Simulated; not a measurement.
**C2H3 (doublet): inputs that go wrong at distance C1–H3 = 1.539 Å**

3 inputs are run for C2H3 (doublet) as typed; the log has to tell whether the result can be used and what must change.

Method: the settings change from run to run; program: unnamed code, Gaussian basis.

23 further runs of the same task are left out: 1 for a mislabelled method, 18 that didn't finish, 4 set aside as unsound or not needed.

**1. What is computed**

The geometry derives from a PBE0/def2-TZVP stationary point (not a proven minimum). One bond is set to the value named and the two fragments are kept rigid.

5 atoms, charge 0, spin multiplicity 2.

Atoms are counted from 1 here; the program's logs count them from 0.

Bond lengths: C1–C2 1.428 Å, C1–H4 1.099 Å, C1–H5 1.099 Å. Angles: C2–C1–H4 118.1°, C2–C1–H5 118.1°, H4–C1–H5 112.4°.

As a file:

```csv
atom,x (Å),y (Å),z (Å)
C1,-0.02734,0.00000,0.59441
C2,-0.04101,0.00000,-0.83326
H3,1.51150,-0.00001,0.61706
H4,-0.34856,0.91293,1.11457
H5,-0.34856,-0.91292,1.11457
```

**2. Input 1**

File in.yaml:

```yaml
crystal:
  periodic: [false, false, false]
  atoms:
    - {symbol: C, position_ang: [-0.027336, 0.000000, 0.594408]}
    - {symbol: C, position_ang: [-0.041006, 0.000000, -0.833263]}
    - {symbol: H, position_ang: [1.511497, -0.000005, 0.617064]}
    - {symbol: H, position_ang: [-0.348557, 0.912927, 1.114574]}
    - {symbol: H, position_ang: [-0.348563, -0.912924, 1.114574]}
basis:
  gaussian: {orbitals: STO-3G, fitting: {mean_field: def2-universal-jkfit}}
magnetization: {spin_polarized: false, initial_magnetization: 1}
correlation: {method: fic_mrcisd_q, electrons: all}
scf: {lower_state_search: off}
output: {forces: true}
```

Command:

```console
dft run in.yaml --threads 1 --pin off --events-out ev --progress --plain --max-ram 2393MiB
```

What it wrote:

```text
Error: this correlation method needs an active space: name one as the reference
```

Run time: 0.03 s. Hardware: 1 thread of AMD EPYC 9R45, shared host.

**Diagnosis.** The run was refused. This method needs an active space and has none. Cure: add an active_space block.

**3. Input 2**

File in.yaml:

```yaml
crystal:
  periodic: [false, false, false]
  atoms:
    - {symbol: C, position_ang: [-0.027336, 0.000000, 0.594408]}
    - {symbol: C, position_ang: [-0.041006, 0.000000, -0.833263]}
    - {symbol: H, position_ang: [1.511497, -0.000005, 0.617064]}
    - {symbol: H, position_ang: [-0.348557, 0.912927, 1.114574]}
    - {symbol: H, position_ang: [-0.348563, -0.912924, 1.114574]}
basis:
  gaussian: {orbitals: def2-mTZVP, fitting: {mean_field: def2-universal-jkfit}}
magnetization: {spin_polarized: false, initial_magnetization: 1}
correlation: {method: fic_mrcisd_q, electrons: outside_noble_gas, active_space: {window: {electrons: 2, orbitals: 200}}}
scf: {lower_state_search: off}
```

Launched as before.

What it wrote:

```text
Functional definition: HF
  name "HF"
  cite "Fock, Z. Phys. 61, 126 (1930) doi:10.1007/BF01340294"
  parent pbe
  exchange = exact_x
  correlation = 0
these checks for a lower state are left out or cut short: stability, starts, cluster_reference, orbital_swaps, neighbouring_geometries, increment
204 factors; integrals over basis functions are off by at most 8.6e-1 eV
mean field evaluation 1: about -2101.2755 eV, gradient 1.9e1 eV
mean field evaluation 2: about -2102.7990 eV, gradient 7.7e0 eV
mean field evaluation 4: about -2103.0564 eV, gradient 4.2e-1 eV
mean field evaluation 8: about -2103.0580 eV, gradient 1.6e-6 eV
mean field -2103.05798183 eV, -77.2859553285 hartree, gradient 1.6e-6 eV, S^2 0.750000; 0 other end points of the search recorded, 0 dependent functions left out
reference -2103.05798183 eV, -77.2859553285 hartree; 8, 7 occupied and 39, 40 virtual orbitals, 204 factors
Error: 2 electrons in 200 orbitals form no window around the highest filled level of the reference
```

It took 0.09 s on 1 thread of AMD EPYC 9R45, shared host.

Diagnosis: The run stopped with an error. The active window can't be built from these electrons and orbitals. To mend it, choose counts that fit the spin, the electrons and the basis.

**4. Input 3**

File in.yaml:

```yaml
crystal:
  periodic: [false, false, false]
  atoms:
    - {symbol: C, position_ang: [-0.027336, 0.000000, 0.594408]}
    - {symbol: C, position_ang: [-0.041006, 0.000000, -0.833263]}
    - {symbol: H, position_ang: [1.511497, -0.000005, 0.617064]}
    - {symbol: H, position_ang: [-0.348557, 0.912927, 1.114574]}
    - {symbol: H, position_ang: [-0.348563, -0.912924, 1.114574]}
basis:
  gaussian: {orbitals: "6-31G*", fitting: {mean_field: def2-universal-jkfit}}
correlation: {active_space: {window: {electrons: 3, orbitals: 3}}}
magnetization: {spin_polarized: true, initial_magnetization: 1}
```

Same command.

What it wrote:

```text
Error: invalid value for `correlation.active_space`: it starts from restricted Hartree–Fock orbitals; set hamiltonian.xc: hf without magnetization.spin_polarized
```

Run time: 0.03 s. Hardware: 1 thread of AMD EPYC 9R45, shared host.

**Diagnosis.** The run was refused. An active space is asked on unrestricted orbitals. Cure: drop spin_polarized: true.

**5. How the runs ended**

```csv
input,level,ended,cause,time
1,'fic_mrcisd_q'/STO-3G,refused,this method needs an active space and has none,0.03 s
2,"MRCISD+Q(2,200)/def2-mTZVP",stopped by an error,the active window can't be built from these electrons and orbitals,0.09 s
3,"CASSCF(3,3)/6-31G*",refused,an active space is asked on unrestricted orbitals,0.03 s
```

2 refused, 1 stopped by an error.
